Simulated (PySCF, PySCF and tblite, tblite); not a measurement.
# C4H8O2: conformers and averaged spectra, part 3 of 3

PySCF and tblite. Atoms count from 0.

## 13. The ensemble: properties at wB97X-D/pcSseg-1 in chloroform

The job: settings as JSON, then the geometry in Å.

```
{"job": {"study": "conf", "smiles": "CC(C)C(=O)O", "search": {"seed": 3451, "n_embed": 90, "ff_keep": 18, "window": 3.0, "nmax": 8, "temps": [150, 200, 250, 298.15, 400], "t_ref": 298.15, "order": 0.0005, "geom": true}, "level": {"nmr": {"xc": "wB97X-D", "basis": "pcSseg-1", "solvent": "chloroform"}, "sp": {"xc": "CAM-B3LYP", "basis": "def2-TZVP", "solvent": "chloroform"}, "j": {"xc": "B3LYP", "basis": "pcJ-1", "top": 4}, "uv": {"xc": "PBE0", "basis": "def2-SVPD", "nstates": 8, "ntriplets": 0, "top": 4, "solvent": "chloroform"}}, "kind": "conf"}, "charge": 0, "multiplicity": 1}
C     -0.899414    -1.174805     0.112612
C     -0.121505     0.048893    -0.378903
C     -0.802785     1.357663    -0.018079
C      1.287164     0.010235     0.169293
O      1.749193     0.775945     0.974129
O      1.993810    -1.013981    -0.333533
H     -0.397825    -2.109910    -0.173525
H     -1.912316    -1.179763    -0.316908
H     -0.998871    -1.157028     1.209667
H     -0.022293    -0.034452    -1.475545
H     -0.240516     2.222144    -0.399504
H     -0.871824     1.469139     1.074343
H     -1.819205     1.391054    -0.437861
H      2.863420    -0.981832     0.094365
```

Standard output:

```text
conformer  sym    E(xTB)   E(DFT)   G(298.15 K)  weight  dipole/D
    1     C1      0.000    0.000    0.000   0.8700    2.132
    2     Cs      0.222    0.473    1.126   0.1300    2.229

mean shielding (ppm) by class
class atoms           150 K      200 K      250 K   298.15 K      400 K
  0 C  0,2          164.499    164.472    164.451    164.434    164.407
  1 C  1            150.072    149.953    149.857    149.783    149.668
  2 C  3              0.019      0.037      0.052      0.064      0.082
  3 O  4            -75.593    -75.847    -76.053    -76.212    -76.457
  4 O  5            126.823    126.959    127.069    127.153    127.284
  5 H  6,7,8         30.166     30.164     30.162      30.16     30.158
  6 H  9             29.018     29.024     29.028     29.031     29.036
  7 H  13            25.099     25.103     25.106     25.109     25.113
```

Wall time 4.4 min (1 thread of Arm Neoverse N1, shared host). This counts the runs that the step sums up.

The search (ETKDG and KDG, MMFF94s, GFN2-xTB) embedded 90 structures, kept 2 distinct ones after the force field and 2 after xTB; 2 were carried on (window 3.0 kcal/mol at the search's own energies). Energies: CAM-B3LYP/def2-TZVP in chloroform with D3(BJ).

The conformers at 298 K:

| no. | group | mirror pair | ΔE xTB | ΔE DFT | ΔG | weight (%) | μ (D) | C0–C1–C3–O5 (°) | O4–C3–O5–H13 (°) | A, B, C (GHz) |
| --- | --- | --- | --- | --- | --- | --- | --- | --- | --- | --- |
| 1 | C1 | yes | 0.00 | 0.00 | 0.00 | 87.0 | 2.13 | 66 | 1 | 4.96, 3.15, 2.23 |
| 2 | Cs | no | 0.22 | 0.47 | 1.13 | 13.0 | 2.23 | -63 | 0 | 4.99, 2.70, 2.59 |

Energies in kcal/mol. ΔG holds xTB vibrations and rotation, symmetry numbers and mirror pairs.

Weights (%) by temperature:

| no. | 150 K | 200 K | 250 K | 298 K | 400 K |
| --- | --- | --- | --- | --- | --- |
| 1 | 94.4 | 91.4 | 88.9 | 87.0 | 84.0 |
| 2 | 5.6 | 8.6 | 11.1 | 13.0 | 16.0 |

How the weights hang on the way they are made:

| scheme | 1 | 2 | mean μ (D) |
| --- | --- | --- | --- |
| DFT free energy | 87 | 13 | 2.15 |
| DFT energy, symmetry counted | 82 | 18 | 2.15 |
| DFT energy alone | 69 | 31 | 2.16 |
| xTB energy, symmetry counted | 74 | 26 | 2.16 |
| xTB free energy | 81 | 19 | 2.15 |
| lowest conformer only | 100 | 0 | 2.13 |
| equal weights | 50 | 50 | 2.18 |
| conformers found from three starts alone | 0 | 100 | 2.23 |

Shifts against references run at the same level (13C TMS 185.3, 17O H2O 339.6, 1H TMS 31.36 ppm of shielding), by class of atoms, at 298 K:

| atoms | environment | no. 1 | no. 2 | average | measured |
| --- | --- | --- | --- | --- | --- |
| C3 | carboxylic acid carbon | 185.3 | 184.7 | 185.2 | – |
| C1 | sp3 CH α to a carbonyl | 35.0 | 38.9 | 35.5 | 34.1 |
| C0, C2 | methyl carbon | 20.7 | 21.6 | 20.8 | 18.8 |
| H13 | hydrogen on an acid hydroxyl oxygen | 6.27 | 6.14 | 6.25 | – |
| H9 | hydrogen on an sp3 CH α to a carbonyl | 2.35 | 2.18 | 2.33 | 2.56 |
| H6, H7, H8 and 3 more | hydrogen on a methyl carbon | 1.19 | 1.27 | 1.20 | 1.21 |
| O4 | carbonyl oxygen | 414.7 | 423.1 | 415.8 | – |
| O5 | acid hydroxyl oxygen | 213.0 | 208.6 | 212.5 | – |

Measured: solution, not stated per compound (mostly CDCl3 or CCl4); Pretsch, Buehlmann, Badertscher, Structure Determination of Organic Compounds, 4th ed. (2009).

Couplings (Hz, B3LYP/pcJ-1; one pair named for each class, the eight largest averages at most for each number of bonds), from conformers that hold 100 % of the weight:

| pair | bonds | no. 1 | no. 2 | average |
| --- | --- | --- | --- | --- |
| C0–H6 | 1 | 134.9 | 134.8 | 134.9 |
| C1–H9 | 1 | 131.9 | 138.5 | 132.7 |
| O5–H13 | 1 | -74.6 | -75.0 | -74.7 |
| C1–C3 | 1 | 57.6 | 58.7 | 57.7 |
| C0–C1 | 1 | 36.5 | 34.1 | 36.2 |
| C3–O5 | 1 | 34.5 | 35.2 | 34.6 |
| C3–O4 | 1 | 31.2 | 31.2 | 31.2 |
| C1–O5 | 2 | -17.6 | -17.0 | -17.6 |
| H6–H7 | 2 | -13.9 | -13.9 | -13.9 |
| C3–H9 | 2 | -7.6 | -6.0 | -7.4 |
| C3–H13 | 2 | -6.3 | -6.3 | -6.3 |
| C0–H9 | 2 | -4.2 | -3.3 | -4.1 |
| C1–H6 | 2 | -3.4 | -3.4 | -3.4 |
| C1–O4 | 2 | -1.5 | -2.3 | -1.6 |
| H6–H9 | 3 | 8.0 | 7.8 | 8.0 |
| C1–H13 | 3 | 6.7 | 6.2 | 6.6 |
| C0–H10 | 3 | 5.6 | 6.1 | 5.7 |
| C3–H6 | 3 | 5.4 | 5.4 | 5.4 |
| O4–H13 | 3 | 1.6 | 1.6 | 1.6 |
| O4–H9 | 3 | -1.3 | -0.8 | -1.2 |
| C0–O4 | 3 | -0.8 | -0.6 | -0.8 |
| O5–H9 | 3 | -0.2 | -4.4 | -0.8 |

Effective distances for nuclear Overhauser effects, ⟨r⁻⁶⟩^(−1/6) as a mean over all pairs of two classes, so longer than the nearest pair where a class holds remote atoms (Å): H6···H9 2.62; H9···H13 3.46; H6···H13 4.11.

Lowest and brightest singlet by conformer (PBE0/def2-SVPD in chloroform): no. 1 5.94 and 8.78 eV; no. 2 5.91 and 8.36 eV.

## 14. Shieldings, conformer 1: CAM-B3LYP/pcSseg-1

The job: settings as JSON, then the geometry in Å.

```
{"job": {"xc": "CAM-B3LYP", "basis": "pcSseg-1", "scf": {"guess": "atom"}, "kind": "nmr", "pop": false}, "charge": 0, "multiplicity": 1}
C     -0.899414    -1.174805     0.112612
C     -0.121505     0.048893    -0.378903
C     -0.802785     1.357663    -0.018079
C      1.287164     0.010235     0.169293
O      1.749193     0.775945     0.974129
O      1.993810    -1.013981    -0.333533
H     -0.397825    -2.109910    -0.173525
H     -1.912316    -1.179763    -0.316908
H     -0.998871    -1.157028     1.209667
H     -0.022293    -0.034452    -1.475545
H     -0.240516     2.222144    -0.399504
H     -0.871824     1.469139     1.074343
H     -1.819205     1.391054    -0.437861
H      2.863420    -0.981832     0.094365
```

Standard output:

```text
final grid: 110224 points
cycle   1  E = -307.2515480956  dE =  1.889e+00  |g| = 1.219e+00  |ddm| = 3.267e+00
cycle   2  E = -307.2064905893  dE =  4.506e-02  |g| = 1.356e+00  |ddm| = 1.720e+00
cycle   3  E = -307.5388734162  dE = -3.324e-01  |g| = 2.390e-01  |ddm| = 9.894e-01
cycle   4  E = -307.5489493498  dE = -1.008e-02  |g| = 6.032e-02  |ddm| = 1.709e-01
cycle   5  E = -307.5495308400  dE = -5.815e-04  |g| = 2.020e-02  |ddm| = 4.452e-02
cycle   6  E = -307.5496062579  dE = -7.542e-05  |g| = 4.542e-03  |ddm| = 1.410e-02
cycle   7  E = -307.5496108882  dE = -4.630e-06  |g| = 1.396e-03  |ddm| = 4.595e-03
cycle   8  E = -307.5496114087  dE = -5.204e-07  |g| = 3.882e-04  |ddm| = 1.845e-03
cycle   9  E = -307.5496114638  dE = -5.512e-08  |g| = 8.628e-05  |ddm| = 6.271e-04
cycle  10  E = -307.5496114666  dE = -2.829e-09  |g| = 2.962e-05  |ddm| = 1.559e-04
cycle  11  E = -307.5496114668  dE = -2.201e-10  |g| = 1.319e-05  |ddm| = 3.607e-05
converged SCF energy = -307.5496114668

GIAO shielding tensors (ppm)
atom      isotropic    diamagn.    paramagn.     s11        s22        s33       span
  0 C      160.472     245.751     -85.279    142.064    155.646    183.706     41.642
  1 C      147.901     247.422     -99.521    137.075    140.278    166.350     29.275
  2 C      163.481     245.462     -81.981    151.281    158.557    180.605     29.324
  3 C       -2.215     251.403    -253.619   -109.557     30.752     72.159    181.716
  4 O     -101.189     403.549    -504.738   -358.083   -227.875    282.389    640.472
  5 O      126.857     391.929    -265.071    -26.989    143.472    264.089    291.078
  6 H       29.629      29.351       0.278     24.938     28.382     35.569     10.631
  7 H       30.185      29.527       0.659     26.193     28.037     36.326     10.133
  8 H       30.370      29.981       0.388     27.081     28.458     35.570      8.489
  9 H       29.095      31.284      -2.189     25.660     28.117     33.507      7.847
 10 H       30.045      29.449       0.596     25.936     27.513     36.686     10.750
 11 H       30.039      30.131      -0.092     26.951     28.014     35.152      8.202
 12 H       30.562      29.552       1.010     26.272     28.608     36.805     10.534
 13 H       25.708      30.186      -4.479     20.391     22.778     33.954     13.564
```

Wall time 23 s (1 thread of Arm Neoverse N1, shared host); peak memory 0.85 GiB.

This run: HOMO -9.47 eV, LUMO 1.46 eV; dipole 1.68 D.

## 15. Shieldings, conformer 2: CAM-B3LYP/pcSseg-1

The job: settings as JSON, then the geometry in Å.

```
{"job": {"xc": "CAM-B3LYP", "basis": "pcSseg-1", "scf": {"guess": "atom"}, "kind": "nmr", "pop": false}, "charge": 0, "multiplicity": 1}
C     -1.001141    -1.015973     0.366151
C     -0.169323    -0.072899    -0.501042
C     -0.559799     1.388108    -0.286880
C      1.306371    -0.275596    -0.244962
O      2.111285    -0.658860    -1.052394
O      1.648867     0.022778     1.019217
H     -2.070194    -0.903221     0.131001
H     -0.858830    -0.792021     1.433888
H     -0.726960    -2.068061     0.196733
H     -0.305126    -0.336599    -1.560736
H     -1.622182     1.536968    -0.532150
H      0.032016     2.062305    -0.924128
H     -0.404377     1.683332     0.761563
H      2.602619    -0.138540     1.087598
```

Standard output:

```text
final grid: 110224 points
cycle   1  E = -307.2543655774  dE =  1.877e+00  |g| = 1.213e+00  |ddm| = 3.262e+00
cycle   2  E = -307.2202805597  dE =  3.409e-02  |g| = 1.330e+00  |ddm| = 1.642e+00
cycle   3  E = -307.5394982620  dE = -3.192e-01  |g| = 2.158e-01  |ddm| = 9.053e-01
cycle   4  E = -307.5476728864  dE = -8.175e-03  |g| = 6.297e-02  |ddm| = 1.574e-01
cycle   5  E = -307.5483258498  dE = -6.530e-04  |g| = 2.054e-02  |ddm| = 4.765e-02
cycle   6  E = -307.5484038266  dE = -7.798e-05  |g| = 4.431e-03  |ddm| = 1.387e-02
cycle   7  E = -307.5484081920  dE = -4.365e-06  |g| = 1.392e-03  |ddm| = 4.299e-03
cycle   8  E = -307.5484087124  dE = -5.203e-07  |g| = 4.044e-04  |ddm| = 1.750e-03
cycle   9  E = -307.5484087699  dE = -5.755e-08  |g| = 7.545e-05  |ddm| = 6.575e-04
cycle  10  E = -307.5484087723  dE = -2.377e-09  |g| = 2.803e-05  |ddm| = 1.383e-04
cycle  11  E = -307.5484087725  dE = -1.893e-10  |g| = 1.290e-05  |ddm| = 3.244e-05
converged SCF energy = -307.5484087725

GIAO shielding tensors (ppm)
atom      isotropic    diamagn.    paramagn.     s11        s22        s33       span
  0 C      161.241     245.626     -84.384    148.770    151.608    183.346     34.576
  1 C      143.881     245.465    -101.584    128.669    136.544    166.428     37.759
  2 C      161.294     245.536     -84.242    148.716    151.948    183.217     34.501
  3 C       -1.214     250.926    -252.140   -109.958     30.515     75.801    185.759
  4 O     -111.324     402.128    -513.452   -342.689   -229.330    238.048    580.737
  5 O      132.074     392.467    -260.393    -20.792    157.109    259.905    280.697
  6 H       30.285      29.348       0.937     26.435     27.909     36.511     10.076
  7 H       29.972      29.698       0.274     26.432     28.924     34.561      8.129
  8 H       30.007      29.151       0.856     25.959     27.628     36.433     10.474
  9 H       29.123      31.437      -2.314     26.594     26.981     33.793      7.199
 10 H       30.292      29.279       1.014     26.434     27.922     36.521     10.087
 11 H       30.014      29.031       0.983     25.980     27.617     36.445     10.465
 12 H       29.960      29.628       0.332     26.428     28.914     34.537      8.109
 13 H       25.872      30.380      -4.507     20.593     23.061     33.963     13.370
```

Run time: 24 s. Hardware: 1 thread of Arm Neoverse N1, shared host; peak memory 0.85 GiB.

This run: HOMO -9.38 eV, LUMO 1.57 eV; dipole 1.82 D.

## 16. Boltzmann average: properties at CAM-B3LYP/pcSseg-1

The job: settings as JSON, then the geometry in Å.

```
{"job": {"study": "conf", "smiles": "CC(C)C(=O)O", "search": {"seed": 3451, "n_embed": 90, "ff_keep": 18, "window": 3.0, "nmax": 8, "temps": [150, 200, 250, 298.15, 400], "t_ref": 298.15, "order": 0.0005, "geom": true}, "level": {"nmr": {"xc": "CAM-B3LYP", "basis": "pcSseg-1", "scf": {"guess": "atom"}}, "change": "CAM-B3LYP/pcSseg-1; guess atom", "top": 4}, "kind": "conf"}, "charge": 0, "multiplicity": 1}
C     -0.899414    -1.174805     0.112612
C     -0.121505     0.048893    -0.378903
C     -0.802785     1.357663    -0.018079
C      1.287164     0.010235     0.169293
O      1.749193     0.775945     0.974129
O      1.993810    -1.013981    -0.333533
H     -0.397825    -2.109910    -0.173525
H     -1.912316    -1.179763    -0.316908
H     -0.998871    -1.157028     1.209667
H     -0.022293    -0.034452    -1.475545
H     -0.240516     2.222144    -0.399504
H     -0.871824     1.469139     1.074343
H     -1.819205     1.391054    -0.437861
H      2.863420    -0.981832     0.094365
```

Standard output:

```text
conformer  sym    E(xTB)   E(DFT)   G(298.15 K)  weight  dipole/D
    1     C1      0.000    0.000    0.000   0.9112    1.676
    2     Cs      0.222    0.726    1.380   0.0888    1.819

mean shielding (ppm) by class
class atoms           150 K      200 K      250 K   298.15 K      400 K
  0 C  0,2          161.959    161.943    161.927    161.914    161.891
  1 C  1            147.802     147.71    147.621    147.544    147.414
  2 C  3             -2.191     -2.168     -2.146     -2.126     -2.094
  3 O  4           -101.439    -101.67   -101.895   -102.089   -102.418
  4 O  5            126.985    127.105    127.221     127.32    127.489
  5 H  6,7,8         30.137     30.136     30.135     30.134     30.132
  6 H  9             29.095     29.096     29.097     29.097     29.098
  7 H  13            25.712     25.715     25.719     25.722     25.727
```

It took 47 s on 1 thread of Arm Neoverse N1, shared host. This counts the runs that the step sums up.

Against the first level, at 298 K (shifts, ppm; largest changes first):

| atoms | wB97X-D/pcSseg-1 in chloroform | CAM-B3LYP/pcSseg-1 | change |
| --- | --- | --- | --- |
| O4 | 415.8 | 440.6 | +24.8 |
| O5 | 212.5 | 211.2 | -1.2 |
| H13 | 6.25 | 5.61 | -0.65 |
| C3 | 185.2 | 184.6 | -0.6 |
| C1 | 35.5 | 34.9 | -0.6 |
| C0, C2 | 20.8 | 20.5 | -0.3 |
| H9 | 2.33 | 2.23 | -0.10 |
| H6, H7, H8 and 3 more | 1.20 | 1.19 | -0.01 |

Weights: from CAM-B3LYP/def2-TZVP in chloroform energies 1: 87 %, 2: 13 %; from CAM-B3LYP/pcSseg-1 energies 1: 91 %, 2: 9 % (with a dispersion term where the level has one and the same thermal terms, so they don't follow from the SCF energies alone). Times: 4.4 min and 47 s.

## 17. What came out

This closing draws on all 3 parts.

| quantity | value |
| --- | --- |
| conformers | 2; the first in weight is no. 1 (C1), 87 % at 298 K |
| root-mean-square dipole | 2.15 D |
| averaged 13C shifts (wB97X-D/pcSseg-1 in chloroform) | 185.2, 35.5, 20.8 ppm |
| averaged 1H shifts (wB97X-D/pcSseg-1 in chloroform) | 6.25, 2.33, 1.20 ppm |

In words: At 298 K conformer 1 holds 87 % of the ensemble (94 % at 150 K, 84 % at 400 K). Among conformers over 5 %, C1 differs by 3.9 ppm, while the average moves by 0.4 ppm from 150 to 400 K. Against 2 measured 13C shifts the average misses by 1.7 ppm, the leading conformer alone by 1.4 ppm. Against 2 measured 1H shifts the average misses by 0.12 ppm, the leading conformer alone by 0.11 ppm. Vibration is missing from the shifts, so part of that gap is not the functional's. Among vicinal couplings, O5–H9 differs most between the conformers listed (-0.2 for no. 1, -4.4 for no. 2; average -0.8 Hz). Protons on O, N, S or Se exchange and bind to solvent, so their values hold for the lone molecule only. Between wB97X-D/pcSseg-1 in chloroform and CAM-B3LYP/pcSseg-1, O4 changes most, by 24.8 ppm; the energies behind both averages, dispersion terms included where typed, rank the same conformer first.
